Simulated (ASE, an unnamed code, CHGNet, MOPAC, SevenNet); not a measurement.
**How well does each level of theory give the c axis length of corundum (α-Al2O3)?**

Reference value: 12.991 Å (measured, temperature not stated, no zero-point or thermal correction; as tabulated in Lallet et al. (2009), arXiv:0801.3594).

What do EMT (set for H, C, N, O), MNDO semi-empirical Hartree-Fock (MOPAC), CHGNet-r²SCAN, SevenNet-0, LDA, PBE, PBEsol, PBE-D3(BJ), PBE-D4, rVV10, r²SCAN, HSE06 give, and how far is each from the reference?


| level (code) | value (Å) | difference (%) |
|---|---|---|
| EMT (set for H, C, N, O) (ASE) | 14.592 | +12.3 |
| MNDO semi-empirical Hartree-Fock (MOPAC) | 13.254 | +2.02 |
| CHGNet-r²SCAN | 12.979 | -0.09 |
| SevenNet-0 | 13.126 | +1.04 |
| LDA (unnamed code) | 12.891 | -0.77 |
| PBE (unnamed code) | 13.123 | +1.02 |
| PBEsol (unnamed code) | 13.014 | +0.18 |
| PBE-D3(BJ) (unnamed code) | 13.037 | +0.35 |
| PBE-D4 (unnamed code) | 13.032 | +0.32 |
| rVV10 (unnamed code) | 13.138 | +1.13 |
| r²SCAN (unnamed code) | 12.995 | +0.03 |
| HSE06 (unnamed code) | 12.979 | -0.09 |

Leaving aside EMT (set for H, C, N, O) (doubt noted below): The reference's temperature isn't stated, so close values are not ranked against it. Off by more than 1.75 %, or 2.45 % on the side where a correction would as a rule narrow the miss (bounds picked here): MNDO semi-empirical Hartree-Fock (MOPAC) (+2.02 %).

The measured value isn't corrected to a static lattice, so vibrations enter the comparison.  EMT (set for H, C, N, O): the cell moved over 20 % in volume from its start. EMT (set for H, C, N, O): the source marks these parameters as not for serious use. MNDO semi-empirical Hartree-Fock (MOPAC): the method was fitted mainly to molecules. MNDO semi-empirical Hartree-Fock (MOPAC): the run uses a supercell at the zone centre in place of a k mesh. Cutoffs and k meshes differ between the levels. The unnamed code's density-functional and Hartree–Fock values are scalar-relativistic unless marked +SOC, with PAW data made under PBE.

Empirical potentials (EMT (set for H, C, N, O)) are fitted to chosen data: where that held the value shown, agreement is built in, and what lay outside the fit can be far off. Machine-learned potentials (CHGNet-r²SCAN, SevenNet-0) are trained on DFT data: a solid inside that data is no test of them.

Differences are worked out from the printed values.

The unnamed code is a first-principles code.
